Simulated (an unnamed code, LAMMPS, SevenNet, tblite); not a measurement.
Cohesive energy of zinc-blende ZnSe: levels of theory against measurement

Reference value: 2.67 eV/atom (measured, zero-point energy (9/8 kB θD) added and atomic spin-orbit splittings removed, spin-orbit-averaged atoms; as tabulated in Albrecht et al. (1997), arXiv:cond-mat/9706128).

| level (code) | value (eV/atom) | cell (Å³/atom) | error (eV/atom) |
|---|---|---|---|
| Stillinger–Weber CdTeZnSeHgS0.sw (LAMMPS) | 2.69 | 22.77 | +0.02 |
| GFN2-xTB (tblite) | 2.72 | 25.55 | +0.05 |
| SevenNet-0 | 2.67 | 23.65 | 0.00 |
| LDA (unnamed code) | 3.37 | 21.57 | +0.70 |
| PBE (unnamed code) | 2.58 | 23.55 | -0.09 |
| PBEsol (unnamed code) | 2.97 | 22.35 | +0.30 |
| r²SCAN (unnamed code) | 2.85 | 22.73 | +0.18 |
| B3LYP (VWN-RPA form) (unnamed code) | 2.27 | 24.16 | -0.40 |
| HSE06 (unnamed code) | 2.66 | 23.16 | -0.01 |
| PBE0 (unnamed code) | 2.66 | 23.09 | -0.01 |
| r²SCANh (unnamed code) | 2.83 | 22.71 | +0.16 |
| Hartree–Fock (unnamed code) | 1.81 | 25.25 | -0.86 |

Leaving aside Stillinger–Weber CdTeZnSeHgS0.sw (doubt noted below), GFN2-xTB (doubt noted below), SevenNet-0 (doubt noted below): Once the reference is moved by up to 0.04 eV/atom (a margin picked here for doubts on the reference and the settings) and values within 0.03 eV/atom count as equal, the nearest can be HSE06 (-0.01 eV/atom), PBE0 (-0.01 eV/atom) or PBE (-0.09 eV/atom). Farthest off among them: Hartree–Fock (-0.86 eV/atom). Within 0.5 eV/atom: PBE, PBEsol, r²SCAN, B3LYP (VWN-RPA form), HSE06, PBE0, r²SCANh.

Free atoms are spin-polarised, in the lowest state found; at levels without +SOC their spin–orbit coupling is left out.  Stillinger–Weber CdTeZnSeHgS0.sw: the potential file covers more elements than this solid holds. GFN2-xTB: the free atoms are run in the same model without spin. GFN2-xTB: the method was fitted mainly to molecules. GFN2-xTB: the run uses a supercell at the zone centre in place of a k mesh. SevenNet-0: free atoms can lie outside what these potentials were trained on. Hartree–Fock: the cell is over a tenth larger than the published one: the level's own overestimate first of all, though another phase or state, or a fault of the published cell, is possible. Each level is taken at its own relaxed cell. Cutoffs and k meshes differ between the levels. The unnamed code's density-functional and Hartree–Fock values are scalar-relativistic unless marked +SOC, with PAW data made under PBE.

Empirical potentials (Stillinger–Weber CdTeZnSeHgS0.sw) are fitted to chosen data: where that held the value shown, agreement is built in, and what lay outside the fit can be far off. Machine-learned potentials (SevenNet-0) are trained on DFT data: a solid inside that data is no test of them.

Differences are worked out from the printed values.

The unnamed code is a first-principles code.
